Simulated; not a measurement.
With PBE (plane waves, PAW), Sn in the diamond structure (Fd-3m) relaxes to a = 6.656 Å. Sn has 4 nearest neighbours from 2.88 Å (tetrahedral).

Electronic character: metallic (no gap). Gap from PBE with spin–orbit coupling: none (metallic).

An equation-of-state fit gives a bulk modulus of 35.5 GPa.

Measured, for comparison: gap (eV) 0.00 [temperature not stated; as given in arXiv:1807.05623] against 0.00 (0.00 with spin–orbit coupling); a (Å) 6.477 [static lattice; 0 K; as given in Daniel Mejia-Rodriguez, S. B. Trickey, Physical review. B. (2018), arXiv:1807.09216] against 6.656; B₀ (GPa) 42.8 [static lattice; 0 K; as given in Daniel Mejia-Rodriguez, S. B. Trickey, Physical review. B. (2018), arXiv:1807.09216] against 35.5. The calculation is for a static lattice.

This is a known low-temperature phase of the composition, computed here at zero pressure and temperature. The PBE relaxation kept the symmetry of its start; whether a distortion lowers the energy is not shown. Spin–orbit coupling is left out wherever it is not named.

Potentials: the earlier of the program's two PAW sets.
